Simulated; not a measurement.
# BH₄ (doublet): correlated methods under varied settings at distance H1–H2 along a hydrogen transfer = 0.693 Å

What do other methods and options give for BH₄ (doublet) at this geometry, and how long do they take?

Computed with an electronic-structure code, Gaussian basis. Level: the settings change from run to run.

5 further runs of the same task are left out: 5 that didn't finish.

### Step 1. The system

The geometry derives from fragments relaxed apart (PBE0/def2-TZVP) and kept rigid, so it is no stationary point. A hydrogen atom is moved between rigid fragments.

5 atoms, charge 0, spin multiplicity 2.

Atoms are counted from 1 here; the program's logs count them from 0.

Bond lengths: H1–H2 0.693 Å, B3–H4 1.191 Å, B3–H5 1.191 Å. Angles: H4–B3–H5 129.4°.

Geometry (Å):

```xyz
5
charge 0, multiplicity 2
H    -2.2602    0.0000    0.0000
H    -1.5672    0.0000    0.0000
B     0.2208    0.0000    0.0000
H     0.7298    0.0000    1.0770
H     0.7298    0.0000   -1.0770
```

### Step 2. CASSCF(3,6)/6-31G

The input, in.yaml:

```yaml
crystal:
  periodic: [false, false, false]
  atoms:
    - {symbol: H, position_ang: [-2.260241, 0.000000, 0.000000]}
    - {symbol: H, position_ang: [-1.567241, 0.000000, 0.000000]}
    - {symbol: B, position_ang: [0.220759, 0.000000, 0.000000]}
    - {symbol: H, position_ang: [0.729832, 0.000000, 1.077008]}
    - {symbol: H, position_ang: [0.729832, 0.000000, -1.077008]}
basis:
  gaussian: {orbitals: 6-31G}
magnetization: {spin_polarized: false, initial_magnetization: 1}
correlation: {active_space: {window: {electrons: 3, orbitals: 6}}}
```

Command:

```bash
dft run in.yaml --threads 1 --pin off --events-out ev --progress --plain --max-ram 2393MiB
```

Log:

```text
Functional definition: HF
  name "HF"
  cite "Fock, Z. Phys. 61, 126 (1930) doi:10.1007/BF01340294"
  parent pbe
  exchange = exact_x
  correlation = 0
254 factors; integrals over basis functions are off by at most 9.9e-4 eV
mean field evaluation 1: about -729.5576 eV, gradient 9.2e0 eV
mean field evaluation 2: about -729.5533 eV, gradient 9.2e0 eV
mean field evaluation 4: about -730.2988 eV, gradient 5.5e-1 eV
mean field evaluation 8: about -730.3027 eV, gradient 4.6e-4 eV
mean field evaluation 16: about -729.5872 eV, gradient 3.8e-5 eV
mean field evaluation 32: about -729.5872 eV, gradient 1.5e-2 eV
mean field -730.30274542 eV, -26.8381308771 hartree, gradient 1.6e-6 eV, S^2 0.750000; 6 other end points of the search recorded, 0 dependent functions left out
reference -730.30274542 eV, -26.8381308771 hartree; 5, 4 occupied and 12, 13 virtual orbitals, 254 factors
state -730.94320575 eV, -26.8616673604 hartree
Total energy: -730.94320575 eV, -26.8616673604 hartree
```

It took 0.72 s on 1 thread of Arm Neoverse N1, shared host.

From the report: 90 determinants; active occupations 1.97, 1.00, 0.02, 0.01, 0.00, 0.00.

### Step 3. MRCISD+Q(relaxed)(1,6)/6-31G*

Edit in.yaml of step 2 so:

```diff
@@ -9,4 +9,6 @@
 basis:
-  gaussian: {orbitals: 6-31G}
+  gaussian: {orbitals: "6-31G*"}
 magnetization: {spin_polarized: false, initial_magnetization: 1}
-correlation: {active_space: {window: {electrons: 3, orbitals: 6}}}
+correlation: {method: fic_mrcisd_q_relaxed, electrons: all, active_space: {window: {electrons: 1, orbitals: 6}}}
+accuracy: high
+scf: {lower_state_search: off}
```

Launched as before.

Log:

```text
Functional definition: HF
  name "HF"
  cite "Fock, Z. Phys. 61, 126 (1930) doi:10.1007/BF01340294"
  parent pbe
  exchange = exact_x
  correlation = 0
these checks for a lower state are left out or cut short: stability, starts, cluster_reference, orbital_swaps, neighbouring_geometries, increment
475 factors; integrals over basis functions are off by at most 2.6e-9 eV
mean field evaluation 1: about -729.7923 eV, gradient 9.8e0 eV
mean field evaluation 2: about -729.7915 eV, gradient 9.8e0 eV
mean field evaluation 4: about -730.5702 eV, gradient 5.9e-1 eV
mean field evaluation 8: about -730.5752 eV, gradient 7.7e-4 eV
mean field -730.57517928 eV, -26.8481426370 hartree, gradient 3.5e-8 eV, S^2 0.750000; 0 other end points of the search recorded, 0 dependent functions left out
reference -730.57517928 eV, -26.8481426370 hartree; 5, 4 occupied and 18, 19 virtual orbitals, 475 factors
state -730.57517928 eV, -26.8481426370 hartree
contracted CI cycle   1: correlation 0.00000000 eV, 0.0000000000 hartree, residual 1.46e1 eV
contracted CI cycle   2: correlation -2.65507230 eV, -0.0975721072 hartree, residual 2.40e0 eV
contracted CI cycle   3: correlation -2.74560254 eV, -0.1008990325 hartree, residual 5.90e-1 eV
contracted CI cycle   4: correlation -2.75172306 eV, -0.1011239574 hartree, residual 1.45e-1 eV
contracted CI cycle   5: correlation -2.75214441 eV, -0.1011394416 hartree, residual 5.12e-2 eV
contracted CI cycle   6: correlation -2.75219870 eV, -0.1011414367 hartree, residual 1.64e-2 eV
contracted CI cycle   7: correlation -2.75220366 eV, -0.1011416190 hartree, residual 5.01e-3 eV
contracted CI cycle   8: correlation -2.75220408 eV, -0.1011416344 hartree, residual 1.48e-3 eV
contracted CI cycle   9: correlation -2.75220413 eV, -0.1011416362 hartree, residual 5.50e-4 eV
contracted CI cycle  10: correlation -2.75220413 eV, -0.1011416364 hartree, residual 1.56e-4 eV
contracted CI cycle  11: correlation -2.75220413 eV, -0.1011416364 hartree, residual 3.80e-5 eV
contracted CI cycle  12: correlation -2.75220413 eV, -0.1011416364 hartree, residual 9.58e-6 eV
contracted CI cycle  13: correlation -2.75220413 eV, -0.1011416364 hartree, residual 2.24e-6 eV
state -730.57517928 eV, -26.8481426370 hartree; corrected -733.47433802 eV, -26.9546847554 hartree
WARN: 5 active orbitals are nearly empty or full. The corrections depend on them more than the energy does, and are more stable in an active space without them
Total energy: -733.47433802 eV, -26.9546847554 hartree
Checks for a lower state left out: stability, starts, cluster_reference, orbital_swaps, neighbouring_geometries, increment
```

Wall time 1.6 s (1 thread of Arm Neoverse N1, shared host).

From the report: 3 determinants; active occupations 1.00, 0.00, 0.00, 0.00, 0.00, 0.00. The report marks this result as in doubt.

### Step 4. CCSD on UHF/6-31G

The input, in.yaml:

```yaml
crystal:
  periodic: [false, false, false]
  atoms:
    - {symbol: H, position_ang: [-2.260241, 0.000000, 0.000000]}
    - {symbol: H, position_ang: [-1.567241, 0.000000, 0.000000]}
    - {symbol: B, position_ang: [0.220759, 0.000000, 0.000000]}
    - {symbol: H, position_ang: [0.729832, 0.000000, 1.077008]}
    - {symbol: H, position_ang: [0.729832, 0.000000, -1.077008]}
basis:
  gaussian: {orbitals: 6-31G}
magnetization: {spin_polarized: true, initial_magnetization: 1}
correlation: {method: ccsd, electrons: all}
scf: {lower_state_search: full}
```

Launched as before.

Log:

```text
Functional definition: HF
  name "HF"
  cite "Fock, Z. Phys. 61, 126 (1930) doi:10.1007/BF01340294"
  parent pbe
  exchange = exact_x
  correlation = 0
254 factors; integrals over basis functions are off by at most 9.9e-4 eV
mean field evaluation 1: about -729.5760 eV, gradient 7.7e0 eV
mean field evaluation 2: about -729.5718 eV, gradient 7.7e0 eV
mean field evaluation 4: about -730.3546 eV, gradient 8.2e-1 eV
mean field evaluation 8: about -730.3684 eV, gradient 7.0e-3 eV
mean field evaluation 16: about -730.3742 eV, gradient 2.7e-2 eV
mean field evaluation 32: about -729.6910 eV, gradient 3.3e-5 eV
mean field evaluation 64: about -730.3742 eV, gradient 3.7e-2 eV
mean field evaluation 96: about -729.6914 eV, gradient 8.0e-2 eV
mean field -730.36844775 eV, -26.8405453933 hartree, gradient 8.4e-6 eV, S^2 0.759150; 9 other end points of the search recorded, 0 dependent functions left out
determinant -730.36844775 eV, -26.8405453933 hartree, with singles and doubles -732.53693038 eV, -26.9202356600 hartree
determinant -729.69103801 eV, -26.8156510444 hartree, with singles and doubles -731.99741814 eV, -26.9004089511 hartree
determinant -730.36844775 eV, -26.8405453933 hartree, with singles and doubles -732.53701805 eV, -26.9202388819 hartree
determinant -729.69103801 eV, -26.8156510444 hartree, with singles and doubles -731.99750192 eV, -26.9004120300 hartree
reference -730.36844775 eV, -26.8405453933 hartree; 5, 4 occupied and 12, 13 virtual orbitals, 254 factors
second order -1.59494822 eV of doubles, -0.00000000 eV of singles
cycle   1  -2.16857177 eV  change   -1.5e-6 eV  update   1.7e-6
Total energy: -732.53701952 eV, -26.9202389361 hartree
```

Run time: 0.57 s. Hardware: 1 thread of Arm Neoverse N1, shared host.

From the report: ⟨S²⟩ of the determinant 0.759 (pure doublet: 0.75); correlation -2.1686 eV; T1 0.006; largest double amplitude 0.05.

### Step 5. CCSD(T)/6-31G

Edit in.yaml of step 4 so:

```diff
@@ -11,3 +11,4 @@
 magnetization: {spin_polarized: true, initial_magnetization: 1}
-correlation: {method: ccsd, electrons: all}
-scf: {lower_state_search: full}
+hamiltonian: {xc: {name: PBE0}}
+correlation: {method: ccsd_t, electrons: valence}
+accuracy: high
```

The command is unchanged.

Log:

```text
Functional definition: PBE0
  name "PBE0"
  cite "Adamo & Barone, J. Chem. Phys. 110, 6158 (1999) doi:10.1063/1.478522"
  cite "Perdew, Burke & Ernzerhof, Phys. Rev. Lett. 77, 3865 (1996) doi:10.1103/PhysRevLett.77.3865"
  parent pbe
  parameter a = 0.25
  parameter kappa = 0.804
  parameter beta = 0.06672455060314922
  exchange = (1 - a)*pbe_x(kappa = kappa, mu = beta*pi^2/3) + a*exact_x
  correlation = pbe_c(beta = beta)
405 factors; integrals over basis functions are off by at most 1.0e-8 eV
mean field evaluation 1: about -735.2762 eV, gradient 4.6e0 eV
mean field evaluation 2: about -735.2614 eV, gradient 4.6e0 eV
mean field evaluation 4: about -735.4693 eV, gradient 4.4e-1 eV
mean field evaluation 8: about -735.4711 eV, gradient 4.5e-3 eV
mean field evaluation 16: about -735.4711 eV, gradient 1.2e-7 eV
mean field -735.47112213 eV, -27.0280652179 hartree, gradient 1.2e-8 eV, S^2 0.753142; 2 other end points of the search recorded, 0 dependent functions left out
1 core orbitals not correlated: weight in the atoms' cores, before any rotation towards them, 1.000 or more for the frozen orbitals, at most 0.000 for the correlated occupied ones
reference -730.27917036 eV, -26.8372645096 hartree; 4, 3 occupied and 12, 13 virtual orbitals, 405 factors
second order -1.60654463 eV of doubles, -0.05385123 eV of singles
cycle   1  -2.04299323 eV  change   -3.8e-1 eV  update   4.4e-2
cycle   2  -2.20415144 eV  change   -1.6e-1 eV  update   1.7e-2
cycle   3  -2.21318086 eV  change   -9.0e-3 eV  update   4.9e-3
cycle   4  -2.21410765 eV  change   -9.3e-4 eV  update   1.2e-3
cycle   5  -2.21392611 eV  change    1.8e-4 eV  update   2.8e-4
cycle   6  -2.21393524 eV  change   -9.1e-6 eV  update   9.2e-5
cycle   7  -2.21396530 eV  change   -3.0e-5 eV  update   2.7e-5
cycle   8  -2.21396136 eV  change    3.9e-6 eV  update   7.9e-6
cycle   9  -2.21395985 eV  change    1.5e-6 eV  update   2.3e-6
cycle  10  -2.21396062 eV  change   -7.6e-7 eV  update   8.3e-7
cycle  11  -2.21396070 eV  change   -8.6e-8 eV  update   3.0e-7
cycle  12  -2.21396062 eV  change    7.7e-8 eV  update   1.0e-7
cycle  13  -2.21396058 eV  change    4.5e-8 eV  update   3.6e-8
cycle  14  -2.21396058 eV  change    3.3e-9 eV  update   1.7e-8
cycle  15  -2.21396058 eV  change  -3.5e-10 eV  update   1.2e-8
cycle  16  -2.21396070 eV  change   -1.2e-7 eV  update   4.2e-8
cycle  17  -2.21396074 eV  change   -4.6e-8 eV  update   1.5e-8
cycle  18  -2.21396075 eV  change   -7.7e-9 eV  update   4.1e-9
cycle  19  -2.21396075 eV  change  -5.4e-10 eV  update   1.5e-9
cycle  20  -2.21396075 eV  change   5.1e-11 eV  update  5.1e-10
perturbative correction -0.02312565 eV, -0.0008498520 hartree
Total energy: -732.51625676 eV, -26.9194759185 hartree
```

Run time: 2 s. Hardware: 1 thread of Arm Neoverse N1, shared host.

From the report: ⟨S²⟩ of the determinant 0.753 (pure doublet: 0.75); correlation -2.2371 eV; T1 0.012; largest double amplitude 0.05. The orbitals are Kohn-Sham ones, so correlation energy and T1 don't compare with those on Hartree-Fock orbitals.

### Step 6. All runs side by side

Where basis and cores are those of an earlier FCI/6-31G run (-732.5383 eV), and the state is the same kind, the miss against it is given. † marks a result that the program doubts.

```csv
level,correlated,functions,energy (eV),from FCI (meV),time
"CASSCF(3,6)/6-31G",,17,-730.9432,1595.1,0.72 s
"MRCISD+Q(relaxed)(1,6)/6-31G* †",all,23,-733.4743,,1.6 s
CCSD on UHF/6-31G,all,17,-732.5370,,0.57 s
CCSD(T)/6-31G (on PBE0 orbitals),valence,17,-732.5163,22.1,2 s
```

### Step 7. Results

| quantity | value |
| --- | --- |
| runs | 4 |
| quickest | CCSD on UHF/6-31G, 0.57 s |
| slowest | CCSD(T)/6-31G (on PBE0 orbitals), 2 s |

What this shows: Total energies in different bases, with other cores or another treatment of relativity can't be set against each other. CCSD(T)/6-31G (on PBE0 orbitals) took 4 times as long as CCSD on UHF/6-31G; the jobs differ in more than the method. Hartree-Fock, CASSCF and CASCI lack dynamic correlation by design. Cores frozen from Kohn-Sham orbitals shift the total energy.
